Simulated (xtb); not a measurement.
xtb input (GFN2-xTB):

```bash
xtb mol.xyz --gfn 2 --sp --chrg 1 --uhf 0
```
mol.xyz:
```
7

C     -0.00957936     0.00763515    -1.26573338
C      0.00126974    -0.00101203     0.16777228
N      0.00988189    -0.00787628     1.30570700
H      0.00633831     1.04329069    -1.61633999
H      0.87344293    -0.52304743    -1.63235089
H     -0.91661809    -0.49088277    -1.61860927
H      0.01752135    -0.01396524     2.31511772
```

Output:

```
-----------------------------------------------------------
     |                   =====================                   |
     |                           x T B                           |
     |                   =====================                   |
     |                         S. Grimme                         |
     |          Mulliken Center for Theoretical Chemistry        |
     |                    University of Bonn                     |
      -----------------------------------------------------------

   xtb is free software: you can redistribute it and/or modify it under
   the terms of the GNU Lesser General Public License as published by
   the Free Software Foundation, either version 3 of the License, or
   (at your option) any later version.

   xtb is distributed in the hope that it will be useful,
   but WITHOUT ANY WARRANTY; without even the implied warranty of
   MERCHANTABILITY or FITNESS FOR A PARTICULAR PURPOSE.  See the
   GNU Lesser General Public License for more details.

   Cite this work as:
   * C. Bannwarth, E. Caldeweyher, S. Ehlert, A. Hansen, P. Pracht,
     J. Seibert, S. Spicher, S. Grimme, WIREs Comput. Mol. Sci., 2020, 11,
     e01493. DOI: 10.1002/wcms.1493

   for GFN2-xTB:
   * C. Bannwarth, S. Ehlert and S. Grimme., J. Chem. Theory Comput., 2019,
     15, 1652-1671. DOI: 10.1021/acs.jctc.8b01176
   for GFN1-xTB:
   * S. Grimme, C. Bannwarth, P. Shushkov, J. Chem. Theory Comput., 2017,
     13, 1989-2009. DOI: 10.1021/acs.jctc.7b00118
   for GFN0-xTB:
   * P. Pracht, E. Caldeweyher, S. Ehlert, S. Grimme, ChemRxiv, 2019, preprint.
     DOI: 10.26434/chemrxiv.8326202.v1
   for GFN-FF:
   * S. Spicher and S. Grimme, Angew. Chem. Int. Ed., 2020, 59, 15665-15673.
     DOI: 10.1002/anie.202004239

   for ALPB and GBSA implicit solvation:
   * S. Ehlert, M. Stahn, S. Spicher, S. Grimme, J. Chem. Theory Comput.,
     2021, 17, 4250-4261. DOI: 10.1021/acs.jctc.1c00471

   for ddCOSMO and CPCM-X implicit solvation:
   * M. Stahn, S. Ehlert, S. Grimme, J. Phys. Chem. A,
     2023, XX, XXXX-XXXX. DOI: 10.1021/acs.jpca.3c04382

   for DFT-D4:
   * E. Caldeweyher, C. Bannwarth and S. Grimme, J. Chem. Phys., 2017,
     147, 034112. DOI: 10.1063/1.4993215
   * E. Caldeweyher, S. Ehlert, A. Hansen, H. Neugebauer, S. Spicher,
     C. Bannwarth and S. Grimme, J. Chem. Phys., 2019, 150, 154122.
     DOI: 10.1063/1.5090222
   * E. Caldeweyher, J.-M. Mewes, S. Ehlert and S. Grimme, Phys. Chem. Chem. Phys.
     2020, 22, 8499-8512. DOI: 10.1039/D0CP00502A

   for sTDA-xTB:
   * S. Grimme and C. Bannwarth, J. Chem. Phys., 2016, 145, 054103.
     DOI: 10.1063/1.4959605

   in the mass-spec context:
   * V. Asgeirsson, C. Bauer and S. Grimme, Chem. Sci., 2017, 8, 4879.
[...]
        16                          1.0692842              29.0967
      -------------------------------------------------------------
                  HL-Gap            0.2227910 Eh            6.0625 eV
             Fermi-level           -0.5924025 Eh          -16.1201 eV

 SCC (total)                   0 d,  0 h,  0 min,  0.003 sec
 SCC setup                      ...        0 min,  0.000 sec (  2.650%)
 Dispersion                     ...        0 min,  0.000 sec (  1.091%)
 classical contributions        ...        0 min,  0.000 sec (  0.486%)
 integral evaluation            ...        0 min,  0.000 sec ( 10.843%)
 iterations                     ...        0 min,  0.002 sec ( 58.298%)
 molecular gradient             ...        0 min,  0.001 sec ( 22.505%)
 printout                       ...        0 min,  0.000 sec (  3.816%)

         :::::::::::::::::::::::::::::::::::::::::::::::::::::
         ::                     SUMMARY                     ::
         :::::::::::::::::::::::::::::::::::::::::::::::::::::
         :: total energy              -8.743878493940 Eh    ::
         :: gradient norm              0.068875143065 Eh/a0 ::
         :: HOMO-LUMO gap              6.062452609205 eV    ::
         ::.................................................::
         :: SCC energy                -8.944297663535 Eh    ::
         :: -> isotropic ES            0.121621780276 Eh    ::
         :: -> anisotropic ES         -0.028187770301 Eh    ::
         :: -> anisotropic XC          0.025862317040 Eh    ::
         :: -> dispersion             -0.001559484120 Eh    ::
         :: repulsion energy           0.200419169595 Eh    ::
         :: add. restraining           0.000000000000 Eh    ::
         :: total charge               1.000000000000 e     ::
         :::::::::::::::::::::::::::::::::::::::::::::::::::::

           -------------------------------------------------
          |                Property Printout                |
           -------------------------------------------------

    * Orbital Energies and Occupations

         #    Occupation            Energy/Eh            Energy/eV
      -------------------------------------------------------------
         1        2.0000           -0.9342045             -25.4210
         2        2.0000           -0.8772939             -23.8724
         3        2.0000           -0.8148327             -22.1727
         4        2.0000           -0.7919626             -21.5504
         5        2.0000           -0.7919626             -21.5504
         6        2.0000           -0.7507368             -20.4286
         7        2.0000           -0.7037980             -19.1513
         8        2.0000           -0.7037980             -19.1513 (HOMO)
         9                         -0.4810069             -13.0889 (LUMO)
        10                         -0.4810069             -13.0889
        11                         -0.2559488              -6.9647
        12                         -0.0596124              -1.6221
        13                          0.0046299               0.1260
        14                          0.0080622               0.2194
Note: The following floating-point exceptions are signalling: IEEE_UNDERFLOW_FLAG IEEE_DENORMAL
normal termination of xtb
        15                          0.0080622               0.2194
        16                          1.0692842              29.0967
      -------------------------------------------------------------
                  HL-Gap            0.2227910 Eh            6.0625 eV
             Fermi-level           -0.5924025 Eh          -16.1201 eV

     #   Z          covCN         q      C6AA      α(0)
     1   6 C        3.752    -0.132    23.090     6.852
     2   6 C        1.890     0.218    26.002     8.236
     3   7 N        1.771     0.010    21.744     6.905
     4   1 H        0.924     0.189     1.156     1.682
     5   1 H        0.924     0.189     1.156     1.682
     6   1 H        0.924     0.189     1.156     1.682
     7   1 H        0.860     0.337     0.613     1.226

 Mol. C6AA /au·bohr⁶  :        344.070332
 Mol. C8AA /au·bohr⁸  :       7916.836270
 Mol. α(0) /au        :         28.264380

Wiberg/Mayer (AO) data.
largest (>0.10) Wiberg bond orders for each atom

 ---------------------------------------------------------------------------
     #   Z sym  total        # sym  WBO       # sym  WBO       # sym  WBO
 ---------------------------------------------------------------------------
     1   6 C    3.946 --     2 C    1.181     4 H    0.887     5 H    0.887
                             6 H    0.887
     2   6 C    3.895 --     3 N    2.613     1 C    1.181
     3   7 N    3.686 --     2 C    2.613     7 H    0.861
     4   1 H    0.964 --     1 C    0.887
     5   1 H    0.964 --     1 C    0.887
     6   1 H    0.964 --     1 C    0.887
     7   1 H    0.886 --     3 N    0.861
 ---------------------------------------------------------------------------

Topologies differ in total number of bonds
Writing topology from bond orders to xtbtopo.mol

molecular dipole:
                 x           y           z       tot (Debye)
 q only:        0.001      -0.001       0.145
   full:        0.002      -0.002       0.249       0.632
molecular quadrupole (traceless):
                xx          xy          yy          xz          yz          zz
 q only:       -5.012      -0.001      -5.013       0.114      -0.091      10.025
  q+dip:       -5.967      -0.001      -5.967       0.135      -0.108      11.934
   full:       -5.057      -0.001      -5.058       0.115      -0.092      10.115

           -------------------------------------------------
          | TOTAL ENERGY               -8.743878493940 Eh   |
          | GRADIENT NORM               0.068875143065 Eh/α |
          | HOMO-LUMO GAP               6.062452609205 eV   |
           -------------------------------------------------

------------------------------------------------------------------------
------------------------------------------------------------------------
 total:
 SCF:
```
